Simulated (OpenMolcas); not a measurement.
**H2O (water): levels of theory compared**

Wanted: a comparison of 6 runs (HF/pcseg-0, B2PLYP/pcseg-0, M06-2X/pcseg-0, ACPF/pcseg-0, CISD/pcseg-0, CCSD(T)/pcseg-0) of H2O (water). 

The calculation is run with OpenMolcas 26.06.

**Experimental background.**

The water molecule has been measured as vapour, isolated in solid neon, and enclosed singly in $\mathrm{C_{60}}$, where the cage alters its properties.

Infrared absorption of solid $\mathrm{H_2O@C_{60}}$ at 5 K puts the bending fundamental $\nu_2$ at $1569.2\ \mathrm{cm^{-1}}$ for ortho and $1571.0\ \mathrm{cm^{-1}}$ for para water, and the symmetric stretch $\nu_1$ at $3573.2$ and $3573.7\ \mathrm{cm^{-1}}$ respectively [2]. The antisymmetric stretch $\nu_3$, an average of two rovibrational lines, is $3659.6\ \mathrm{cm^{-1}}$ [2]. Combination bands lie at $5205.2$ ($\nu_2+\nu_3$), $6716.6$ ($2\nu_2+\nu_3$, 10 K) and $7065.8\ \mathrm{cm^{-1}}$ ($\nu_1+\nu_3$) [2]. The overtones $2\nu_2$, $3105.5\ \mathrm{cm^{-1}}$ at 10 K, and $2\nu_1$, $7027.0\ \mathrm{cm^{-1}}$, are estimates from para lines less their rotational energy [2]. Relative to free water, the cage lowers the bend and its overtone by 1.6% and the other frequencies by about 2.4% [2]. In solid neon at 6.5 K, a water band in the bending region appears at $1595.9\ \mathrm{cm^{-1}}$ [3]. Anharmonicity places the fundamentals of free water below its harmonic wavenumbers, by roughly $180\ \mathrm{cm^{-1}}$ for the stretches and $50\ \mathrm{cm^{-1}}$ for the bend, and the cage shift is additional.

The caged molecule also absorbs at $110\ \mathrm{cm^{-1}}$ through quantised motion of its centre of mass [2]. Fitted ground-state rotational constants, which absorb translation–rotation coupling, are $A=24.15\pm0.17$, $B=15.3\pm0.8$ and $C=8.48\pm0.07\ \mathrm{cm^{-1}}$ [2]. The dipole moment is $0.50\pm0.05$ D from infrared intensities, against $0.51\pm0.05$ D from earlier dielectric measurements [2]. Both are about a quarter of the free-molecule value, a reduction ascribed to the opposing dipole induced in the cage [2].

For $\mathrm{H_2{}^{17}O}$ vapour at 0.1–0.3 Pa, Lamb-dip spectroscopy gives $216698971.73\pm0.02$ MHz for the $1_{11}\leftarrow0_{00}$ line of the $(200)\leftarrow(000)$ overtone, with hyperfine structure removed [4]. This is a single rovibrational line, not the band origin. The $^{17}\mathrm{O}$ quadrupole coupling constants in the excited (200) state are $\chi_{aa}=-8.86\pm0.09$ and $\chi_{bb}=-1.86\pm0.14$ MHz, with $3\sigma$ uncertainties [4].

Electron impact gives an appearance energy of $12.6\pm0.5$ eV for $\mathrm{H_2O^+}$, measured on residual water from a copper carboxylate sample [5]. Emission from excited $\mathrm{H_2O^+}$ in high bending levels begins at $15.8\pm0.3$ eV, compared with an earlier $15.0\pm0.5$ eV [1]; these are not lowest ionisation energies.

Dissociation to $\mathrm{OH}(A\,^2\Sigma^+)$ has an emission threshold of $9.4\pm0.3$ eV, just above the thermochemical minimum, while an earlier measurement gave $9.0\pm0.3$ eV [1]. The two agree within their uncertainties. Balmer-$\alpha$ emission from the hydrogen fragment starts at $17.74\pm0.3$ eV, and emission from $\mathrm{OH^+}(A\,^3\Pi)$ at about $23.0\pm0.3$ eV [1]. The latter exceeds its thermochemical minimum by more than 1 eV, so it is better read as an onset of detectable emission than as a reaction energy.

Sources

[1] "Diagnostics of collisions between electrons and water molecules in near-ultraviolet and visible wavelengths" (2019, arXiv:1909.08878)
[2] "Infrared spectroscopy of endohedral water in C$_{60}$" (2021, arXiv:2102.06389)
[3] "Separate silicate and carbonaceous solids formed from mixed atomic and molecular species diffusing in neon ice" (2020, arXiv:2002.10728)
[4] "Hyperfine-Resolved Near-Infrared Spectra of H217O" (2021, doi:10.1021/acs.jpca.1c05681)
[5] "Electron interaction with copper(II) carboxylate compounds" (2018, doi:10.3762/bjnano.9.38)

The runs below aren't set against these values.

**1. The system as given**

H2O has 3 atoms, charge 0, and is taken as a singlet. As SMILES, `O`. The O1–H3 distance was set to 1.439 Å, away from the relaxed value. At this shape a bond of the SMILES string is far longer than usual.

Bond lengths: O1–H2 0.960 Å. A long bond or contact: O1–H3 1.439 Å.

**2. A single-point energy at HF/pcseg-0 (run 1)**

The input, struct.xyz:

```xyz
3

O     -0.372153     0.674621    -0.123549
H      0.397047     1.022821     0.332351
H     -0.163800    -0.748600    -0.174700
```

The input, mol.input:

```
* H2O Hartree-Fock
&GATEWAY
BasLib=$CurrDir
Coord=struct.xyz
Basis=pcseg-0
Group=NoSym
&SEWARD
&SCF
Thresholds=1e-10 1e-07 1e-07 1e-05
PrOrbitals=1 1
```

The basis set pcseg-0 is read from a file made from the Basis Set Exchange's data (not shown).

Started as:

```
$ export MOLCAS_MEM=1860
$ pymolcas mol.input > mol.log
```

The program printed:

```text
--- Start Module: gateway ---
[...]
--- Stop Module: gateway /rc=_RC_ALL_IS_WELL_ ---
--- Start Module: seward ---
[...]
      Basis functions           13
--- Stop Module: seward /rc=_RC_ALL_IS_WELL_ ---
--- Start Module: scf ---
[...]
       Convergence after  12 Iterations
[...]
::    Total SCF energy                                -75.6868548336
[...]
      Total spin, S                                     0.0000000000
[...]
      Total electronic charge=   10.000000
      Total            charge=   -0.000000
[...]
      Dipole Moment (debye):
      Origin of the operator (angstrom)=   -0.3175    0.6145   -0.1009
                   X=  1.9493E+00               Y= -1.2455E+00               Z=  9.1048E-01           Total=  2.4860E+00
      Quadrupole Moment (debye*angstrom):
[...]
--- Stop Module: scf /rc=_RC_ALL_IS_WELL_ ---
[...]
```

It took 1.6 s on 1 thread of Arm Neoverse V1, shared host; peak memory 0.37 GiB.

**3. A single-point energy at B2PLYP/pcseg-0 (run 2)**

struct.xyz is that of step 2.

The input, mol.inp:

```
* H2O Kohn-Sham DFT
&GATEWAY
BASLIB = $CurrDir
COORD = struct.xyz
BASIS = pcseg-0
GROUP = NoSym
&SEWARD
GRIDINPUT
Grid=UltraFine
End of Grid
&SCF
KSDFT = B2PLYP_SCF
THRESHOLDS = 1e-10 1e-07 1e-07 1e-05
PRORBITALS = 1 1
&MBPT2
FROZEN = 1
```

The basis set pcseg-0 is read from a file made from the Basis Set Exchange's data (not shown).

Started as:

```
$ export MOLCAS_MEM=1860
$ pymolcas mol.inp > mol.log
```

The program printed:

```text
--- Start Module: gateway ---
[...]
--- Stop Module: gateway /rc=_RC_ALL_IS_WELL_ ---
[...]
      Basis functions           13
[...]
--- Start Module: scf ---
[...]
       Convergence after  11 Iterations
[...]
::    Total KS-DFT energy                             -75.9656410140
[...]
      Total spin, S                                     0.0000000000
[...]
      Total electronic charge=   10.000000
      Total            charge=   -0.000000
[...]
      Dipole Moment (debye):
      Origin of the operator (angstrom)=   -0.3175    0.6145   -0.1009
                   X=  1.8426E+00               Y= -1.1187E+00               Z=  8.6736E-01           Total=  2.3235E+00
      Quadrupole Moment (debye*angstrom):
[...]
--- Stop Module: scf /rc=_RC_ALL_IS_WELL_ ---
[...]
--- Start Module: mbpt2 ---
[...]
 ###    WARNING: MP2 implementation intended for RHF references only         ###
 ###############################################################################
MBPT2 WARNING: Reference function according to RunFile:KS-DFT
I'll assume you know what you're doing and continue
WARNING!
Default frozen orbitals as non valence orbitals is overwritten by user input.
Default values:   1
[...]
       Reference weight ( Cref**2 )         =        0.91938
::    Total MBPT2 energy                              -76.1503285029
[...]
      Total MBPT2 calculations                           0.03      0.03
--- Stop Module: mbpt2 /rc=_RC_ALL_IS_WELL_ ---
[...]
```

It took 3.3 s on 1 thread of Arm Neoverse V1, shared host; peak memory 0.37 GiB.

Runs 3 to 4 aren't shown in full; the table further down has their settings and results.

**4. A single-point energy at CISD/pcseg-0 (run 5)**

struct.xyz is that of step 3.

The input, mol.inp:

```
* H2O CISD
&gateway
baslib = $CurrDir
coord = struct.xyz
basis = pcseg-0
group = NoSym
&seward
&scf
thresholds = 1e-10 1e-07 1e-07 1e-05
prorbitals = 1 1
&motra
frozen = 1
&guga
electrons = 8
spin = 1
inactive = 4
active = 0
ciall = 1
&cpf
sdci
```

The basis set pcseg-0 is read from a file made from the Basis Set Exchange's data (not shown).

Started as:

```
$ export MOLCAS_MEM=1860
$ pymolcas mol.inp > mol.log
```

The program printed:

```text
--- Start Module: gateway ---
[...]
--- Stop Module: gateway /rc=_RC_ALL_IS_WELL_ ---
[...]
      Basis functions           13
[...]
       Convergence after  12 Iterations
[...]
::    Total SCF energy                                -75.6868548336
[...]
      Total spin, S                                     0.0000000000
[...]
      *** WARNING: Default frozen orbitals is overwritten by user input.
      *** Default values:   1
[...]
--- Start Module: guga ---
[...]
--- Stop Module: guga /rc=_RC_ALL_IS_WELL_ ---
--- Start Module: cpf ---
[...]
      Active orbitals                            0       0
[...]
      Spin quantum number                      0.0
[...]
     FINAL CI ENERGY           -75.83662268
     FINAL CORRELATION ENERGY   -0.14976784  REFERENCE ENERGY     -75.68685483
[...]
     REL. CI ENERGY            -75.83662268
[...]
      Total electronic charge=   10.000000
      Total            charge=    0.000000
[...]
      Dipole Moment (debye):
      Origin of the operator (angstrom)=   -0.3175    0.6145   -0.1009
                   X=  1.8325E+00               Y= -9.6150E-01               Z=  8.8000E-01           Total=  2.2488E+00
      Quadrupole Moment (debye*angstrom):
[...]
--- Stop Module: cpf /rc=_RC_ALL_IS_WELL_ ---
[...]
```

Wall time 1.7 s (1 thread of Arm Neoverse V1, shared host); peak memory 0.37 GiB.

**5. A single-point energy at CCSD(T)/pcseg-0 (run 6)**

struct.xyz is that of step 4.

The input, mol.input:

```
* H2O CCSD(T)

&GATEWAY
 BasLib
 $CurrDir
 Coord
 struct.xyz
 Basis
 pcseg-0
 Group
 NoSym

&SEWARD

&SCF
 Thresholds
 1e-10 1e-07 1e-07 1e-05
 PrOrbitals
 1 1

&RASSCF
 FileOrb
 $Project.ScfOrb
 Spin
 1
 Nactel
 0 0 0
 Inactive
 5
 Ras2
 0
 OutOrbitals
 Canonical
 OrbListing
 Nothing

&MOTRA
 JobIph
 Frozen
 1

&CCSDT
 CCT
 Triples
 2
 Iterations
 80
 Accuracy
 1e-08
 Extrapolation
 5 4
```

The basis set pcseg-0 is read from a file made from the Basis Set Exchange's data (not shown).

Started as:

```
$ export MOLCAS_MEM=1860
$ pymolcas mol.input > mol.log
```

The program printed:

```text
--- Start Module: gateway ---
[...]
--- Stop Module: gateway /rc=_RC_ALL_IS_WELL_ ---
[...]
      Basis functions           13
[...]
       Convergence after  12 Iterations
[...]
::    Total SCF energy                                -75.6868548336
[...]
      Total spin, S                                     0.0000000000
[...]
      Number of active orbitals                  0
[...]
      Spin quantum number                      0.0
[...]
      Active orbitals                            0
[...]
      Number of CSFs                             1
[...]
      Number of root(s) required                 1
[...]
      Convergence after  4 iterations
[...]
      Natural orbitals and occupation numbers for root  1
      ************************************************************************************************************************
      *                                                    Final results                                                     *
      ************************************************************************************************************************
[...]
::    RASSCF root number  1 Total energy:    -75.68685483
[...]
      Total electronic charge=   10.000000
      Total            charge=   -0.000000
[...]
      Dipole Moment (debye):
      Origin of the operator (angstrom)=   -0.3175    0.6145   -0.1009
                   X=  1.9493E+00               Y= -1.2455E+00               Z=  9.1048E-01           Total=  2.4860E+00
      Quadrupole Moment (debye*angstrom):
[...]
--- Start Module: motra ---
[...]
      *** WARNING: Default frozen orbitals is overwritten by user input.
      *** Default values:   1
[...]
--- Stop Module: motra /rc=_RC_ALL_IS_WELL_ ---
--- Start Module: ccsdt ---
[...]
      Convergence after                    15  Iterations
      Total energy (diff) :     -75.84434105       0.00000000
[...]
 METHOD                       : CCSD+T(CCSD)+<T3(1)WT1> = CCSD(T)
[...]
       CCSD     =       -75.8443410529665
[...]
--- Stop Module: ccsdt /rc=_RC_ALL_IS_WELL_ ---
[...]
```

It took 2.1 s on 1 thread of Arm Neoverse V1, shared host; peak memory 0.37 GiB.

**6. The series**

```tsv
run	level	frozen core orbitals	integration grid	energy (Eh)	dipole moment (D) of the reference	HOMO energy (eV)	LUMO energy (eV)	wall time
1	HF/pcseg-0	–	–	-75.686855	2.49	-13.40	2.62	1.6 s
2	B2PLYP/pcseg-0	1	UltraFine	-76.015507	2.32	-9.98	0.12	3.3 s
3	M06-2X/pcseg-0	–	UltraFine	-76.071594	2.37	-10.05	-0.23	3.6 s
4	ACPF/pcseg-0	1	–	-75.845293	2.49	-13.40	2.62	1.8 s
5	CISD/pcseg-0	1	–	-75.836623	2.49	-13.40	2.62	1.7 s
6	CCSD(T)/pcseg-0	1	–	-75.847423	2.49	-13.40	2.62	2.1 s
```

**7. Results**

| quantity | value |
| --- | --- |
| run 6: total energy | -75.84742 Eh |
| run 6: dipole moment (mean-field density) | 2.49 D |
| run 6: HOMO energy (Hartree–Fock orbitals) | -13.40 eV |
| run 6: LUMO energy (Hartree–Fock orbitals) | 2.62 eV |
| run 6: HOMO–LUMO gap (Hartree–Fock orbitals) | 16.03 eV |
| run 6: correlation energy (1 core orbital frozen) | -160.6 mEh |
| run 6: (T) correction | -3.08 mEh |

What this shows: Below the HF energy at the same shape and in the same basis (pcseg-0): ACPF -158.4 mEh; CISD -149.8 mEh; CCSD(T) -160.6 mEh. Over runs 1, 2, 3 the dipole moment (its size) runs from 2.32 D (B2PLYP/pcseg-0) to 2.49 D (HF/pcseg-0). A double hybrid's value is that of its SCF part. Over runs 1, 2, 3 the HOMO–LUMO gap runs from 9.81 eV (M06-2X/pcseg-0) to 16.03 eV (HF/pcseg-0). Exact exchange widens orbital gaps. For B2PLYP the log adds the whole second-order term; the table takes 0.27 of it, as the functional is defined. Totals of different functionals can't be ranked against each other. All runs together took 14 s, the longest 3.6 s.
